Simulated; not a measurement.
# H2O (singlet): trial inputs and their diagnosis at angle H2–O1–H3 = 71.3°

2 inputs are run for H2O (singlet) as typed; the log has to tell whether the result can be used and what must change.

Method: the settings change from run to run; program: unnamed code, Gaussian basis.

### 1 The geometry

The geometry derives from a PBE0/def2-TZVP stationary point (not a proven minimum). One angle is set to the value named; bond lengths are kept.

3 atoms, charge 0, spin multiplicity 1.

Atoms are counted from 1 here; the program's logs count them from 0.

Bond lengths: O1–H2 0.960 Å, O1–H3 0.960 Å. Angles: H2–O1–H3 71.3°.

### 2 Input 1

in.yaml reads:

```yaml
crystal:
  periodic: [false, false, false]
  atoms:
    - {symbol: O, position_ang: [0.000000, -0.087248, 0.000000]}
    - {symbol: H, position_ang: [0.000000, 0.692459, -0.559245]}
    - {symbol: H, position_ang: [0.000000, 0.692459, 0.559245]}
basis:
  gaussian: {orbitals: "6-31++G**"}
magnetization: {spin_polarized: false}
hamiltonian: {xc: {name: PBE0}}
correlation: {method: ccsd_t, frozen_orbitals: {O: 9}}
scf: {omitted_lower_state_checks: [cluster_reference]}
output: {forces: true}
```

Launch:

```console
$ dft run in.yaml --threads 1 --pin off --events-out ev --progress --plain --max-ram 2393MiB
```

Log:

```text
Functional definition: PBE0
  name "PBE0"
  cite "Adamo & Barone, J. Chem. Phys. 110, 6158 (1999) doi:10.1063/1.478522"
  cite "Perdew, Burke & Ernzerhof, Phys. Rev. Lett. 77, 3865 (1996) doi:10.1103/PhysRevLett.77.3865"
  parent pbe
  parameter a = 0.25
  parameter kappa = 0.804
  parameter beta = 0.06672455060314922
  exchange = (1 - a)*pbe_x(kappa = kappa, mu = beta*pi^2/3) + a*exact_x
  correlation = pbe_c(beta = beta)
these checks for a lower state are left out or cut short: cluster_reference
Error: "frozen_orbitals" has no count for H
```

It took 0.03 s on 1 thread of Arm Neoverse V2, shared host.

**Diagnosis.** The run was refused. The frozen-orbital counts are incomplete or too large. Fix: leave frozen_orbitals out, or give each element a count that its core has.

### 3 Input 2

in.yaml reads:

```yaml
crystal:
  periodic: [false, false, false]
  atoms:
    - {symbol: O, position_ang: [0.000000, -0.087248, 0.000000]}
    - {symbol: H, position_ang: [0.000000, 0.692459, -0.559245]}
    - {symbol: H, position_ang: [0.000000, 0.692459, 0.559245]}
basis:
  gaussian: {orbitals: STO-3G}
correlation: {active_space: {window: {electrons: 2, orbitals: 2}, states: [{multiplicity: 1, weights: [-1, 1]}]}}
```

Same command.

Log:

```text
Error: set 0 asks for 2 states and needs as many positive weights; it has [-1.0, 1.0]
```

Run time: 0.03 s. Hardware: 1 thread of Arm Neoverse V2, shared host.

**Diagnosis.** The run was refused. The states' weights or spin are impossible. Fix: give positive weights and a multiplicity that fits.

### 4 How the runs ended

```
input               level    ended                                                  cause    time
    1   CCSD(T)/6-31++G**  refused  the frozen-orbital counts are incomplete or too large  0.03 s
    2  CASSCF(2,2)/STO-3G  refused             the states' weights or spin are impossible  0.03 s
```

2 refused.
